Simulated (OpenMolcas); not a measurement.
**C3H5Cl (SMILES C/C=C/Cl): B86PBE/ANO-RCC-VDZP (DKH2)**

Aim: the vertical singlet–triplet gap of C3H5Cl at B86PBE/ANO-RCC-VDZP (DKH2), from 2 runs. 

The calculation is run with OpenMolcas 26.06.

**What was measured.**

NIST CCCBDB quotes, for the gas: dipole moment 1.97 D.

How close the calculation comes is told below.

**1. The structure to begin with**

C3H5Cl: 9 atoms, total charge 0, spin state singlet. As SMILES, `C/C=C/Cl`. Geometry: relaxed at PBE0-D4/def2-TZVP.

Bond lengths: C1–C2 1.489 Å, C2–C3 1.323 Å, C3–Cl4 1.723 Å, C1–H5 1.094 Å, C1–H6 1.091 Å, C1–H7 1.094 Å, C2–H8 1.086 Å, C3–H9 1.083 Å. Some angles: C1–C2–C3 123.3°, C2–C3–Cl4 123.4°, C1–C2–H8 117.8°, C3–C2–H8 118.8°, C2–C1–H5 110.9°, C2–C1–H6 111.7°, C2–C1–H7 110.9°, C2–C3–H9 123.5°, Cl4–C3–H9 113.2°, H5–C1–H6 108.2°.

**2. Energy and forces at B86PBE/ANO-RCC-VDZP (DKH2)**

File job.inp:

```
&gateway
coord
9
angstrom
C        0.174030       1.081720      -0.481760
C        0.079560      -0.394680      -0.311190
C       -0.271700      -0.974230       0.824660
Cl      -0.380880      -2.682470       1.023190
H       -0.499480       1.426620      -1.272190
H       -0.080490       1.611010       0.438130
H        1.185800       1.376040      -0.776810
H        0.312930      -1.019920      -1.168380
H       -0.519780      -0.424080       1.724330
basis=ANO-RCC-VDZP
group=NoSym
&seward
gridinput
Grid=Coarse
End of Grid
&scf
ksdft=B86PBE
prorbitals=0
&alaska
```

The run is started by

```
$ export MOLCAS_MEM=1860
$ pymolcas job.inp > job.log
```

Standard output, cut to the lines that bear on the results:

```text
--- Start Module: gateway ---
[...]
--- Stop Module: gateway /rc=_RC_ALL_IS_WELL_ ---
[...]
      Basis functions           85
[...]
--- Start Module: scf ---
[...]
       Convergence after  13 Iterations
[...]
::    Total KS-DFT energy                            -579.0139824862
[...]
      Total spin, S                                     0.0000000000
[...]
      Total electronic charge=   40.000000
      Total            charge=   -0.000000
[...]
      Dipole Moment (debye):
      Origin of the operator (angstrom)=   -0.1728   -1.2401    0.4618
                   X=  2.0887E-01               Y=  1.8142E+00               Z= -5.2576E-01           Total=  1.9004E+00
      Quadrupole Moment (debye*angstrom):
[...]
--- Stop Module: scf /rc=_RC_ALL_IS_WELL_ ---
[...]
--- Start Module: alaska ---
[...]
 *              Molecular gradients               *
 **************************************************
  Irreducible representation: a
 ------------------------------------------------------------------------------------------
                              X                       Y                       Z
 ------------------------------------------------------------------------------------------
  C1                5.52718664896146E-04   -1.16688047727731E-03   -1.95337393586992E-03
  C2               -3.02010084892235E-03   -3.27066033817625E-03    9.90272127439606E-03
  C3                2.70674502608781E-03   -8.42353593700107E-04   -9.30755953134721E-03
  CL4               1.27099683278287E-03    1.51079679162649E-02   -2.76936688523488E-03
  H5                3.66004528178543E-03   -2.32122210345453E-03    5.62543902612767E-03
  H6                1.41856457674239E-03   -2.98024891347248E-03   -5.13466712806787E-03
  H7               -6.24080647296799E-03   -2.01935033517175E-03    2.71101971721954E-03
  H8               -1.12512899645489E-03    1.38640549449986E-03    3.96819616478439E-03
[...]
--- Stop Module: alaska /rc=_RC_ALL_IS_WELL_ ---
[...]
```

Wall time 71 s (1 thread of Arm Neoverse V1, shared host); peak memory 0.51 GiB.

**3. The triplet at the same level**

File job.input:

```
>>> EXPORT MOLCAS_PRINT=2

&GATEWAY
  Coord
  9
  angstrom
  C        0.174030       1.081720      -0.481760
  C        0.079560      -0.394680      -0.311190
  C       -0.271700      -0.974230       0.824660
  Cl      -0.380880      -2.682470       1.023190
  H       -0.499480       1.426620      -1.272190
  H       -0.080490       1.611010       0.438130
  H        1.185800       1.376040      -0.776810
  H        0.312930      -1.019920      -1.168380
  H       -0.519780      -0.424080       1.724330
  Basis=ANO-RCC-VDZP
  Group=NoSym

&SEWARD
  GridInput
  Grid=Coarse
  End of Grid

&SCF
  UHF
  Spin=3
  KSDFT=B86PBE
  PrOrbitals=0

&ALASKA
```

The run is started by

```
$ export MOLCAS_MEM=1860
$ pymolcas job.input > job.log
```

Standard output, cut to the lines that bear on the results:

```text
--- Start Module: gateway ---
[...]
--- Stop Module: gateway /rc=_RC_ALL_IS_WELL_ ---
[...]
      Basis functions           85
[...]
--- Start Module: scf ---
[...]
       Convergence after  19 Iterations
[...]
::    Total KS-DFT energy                            -578.8585786795
[...]
      Total spin, S                                     1.0020675885
[...]
      Total electronic charge=   40.000000
      Total            charge=   -0.000000
[...]
      Dipole Moment (debye):
      Origin of the operator (angstrom)=   -0.1728   -1.2401    0.4618
                   X=  1.1605E-01               Y=  1.2542E+00               Z= -2.6714E-01           Total=  1.2876E+00
      Quadrupole Moment (debye*angstrom):
[...]
--- Stop Module: scf /rc=_RC_ALL_IS_WELL_ ---
[...]
--- Start Module: alaska ---
[...]
 *              Molecular gradients               *
 **************************************************
  Irreducible representation: a
 ------------------------------------------------------------------------------------------
                              X                       Y                       Z
 ------------------------------------------------------------------------------------------
  C1                2.68422300447602E-03    1.40425551505592E-02   -7.72187201262864E-03
  C2               -5.09661452017963E-02   -7.20411201039309E-02    1.66031210842209E-01
  C3                5.24944605089266E-02    7.78910672817608E-02   -1.70589154797003E-01
  CL4              -1.24672875079401E-03   -3.16826556359118E-03    3.88311631366989E-03
  H5                5.00104684934000E-03   -5.87746192990646E-03    8.43665019114948E-03
  H6                1.51163862387249E-03   -3.74162422749702E-03   -5.52834606338992E-03
  H7               -9.08661163123181E-03   -5.45921886808176E-03    4.29644207351765E-03
  H8               -1.18563647658476E-03   -1.46790219884840E-03    3.90445363664327E-03
[...]
--- Stop Module: alaska /rc=_RC_ALL_IS_WELL_ ---
[...]
```

It took 75 s on 1 thread of Arm Neoverse V1, shared host; peak memory 0.51 GiB.

**4. Outcome**

Level: B86PBE/ANO-RCC-VDZP (DKH2).

| quantity | value |
| --- | --- |
| singlet: total energy | -579.01398 Eh |
| singlet: dipole moment | 1.90 D |
| singlet: HOMO energy | -5.87 eV |
| singlet: LUMO energy | -0.71 eV |
| singlet: HOMO–LUMO gap | 5.15 eV |
| singlet: largest force on an atom | 0.793 eV/Å |
| triplet: total energy | -578.85858 Eh |
| triplet: dipole moment | 1.29 D |
| triplet: HOMO energy (highest over α and β) | -1.66 eV |
| triplet: ⟨S²⟩ | 2.006 |
| triplet: largest force on an atom | 10.014 eV/Å |
| vertical energy of the triplet above the singlet | 4.229 eV |

At this shape the triplet lies 4.23 eV (98 kcal/mol) above the singlet. The largest force (singlet) is 0.79 eV/Å: the shape isn't a stationary point for this species at this level. Mulliken charges (singlet) run from -0.15 on Cl4 to +0.35 on C1; they depend strongly on the basis. At B86PBE/ANO-RCC-VDZP: The measured dipole moment is 1.97 D (NIST CCCBDB); the computed value is 0.07 D (4 %) too low.
